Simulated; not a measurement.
### Question
TiAl (L1₀ or tetragonal B2, space group No. 123) is relaxed with r²SCAN in a plane-wave PAW code. What lattice parameters of the conventional cell result?

### Answer
a = 2.810 Å, c = 4.066 Å.

Measured, for comparison: c (Å) 4.077 [temperature not stated; as given in Rajendra R. Zope, Y. Mishin, Physical review. B, Condensed matter (2003), arXiv:cond-mat/0306298] against 4.066. The calculation is for a static lattice.

Space group P4/mmm (L1₀ or tetragonal B2). The r²SCAN relaxation kept the symmetry of its start. The run is not spin-polarised. Axis ratios of metals converge slowly with the k-mesh, so a and c are less sure than the volume.

Potentials: the later of the program's two PAW sets.
